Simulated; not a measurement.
### Question
CdTe (zinc blende, space group No. 216) is relaxed with the unnamed program at the r²SCAN level (PAW). What lattice parameters of the conventional cell result?

### Answer
a = 6.558 Å.

### Question
Is it a metal or does it have a gap at this level?

### Answer
A gap of 1.16 eV, direct.

Measured, for comparison: gap (eV) 1.63 [direct; static lattice; as given in Anna Miglio, Véronique Brousseau-Couture, Emile Godbout et al., npj Computational Materials (2020), arXiv:2011.12765] against 1.16; a (Å) 6.480 [room temperature; as given in M J Lucero, T M Henderson, G E Scuseria, Journal of Physics Condensed Matter (2012), arXiv:1111.4515] against 6.558. The calculation is for a static lattice.

Space group F-43m (zinc blende). Symmetry was held in the r²SCAN relaxation. Spin–orbit coupling is left out.

Potentials: the later of the program's two PAW sets.
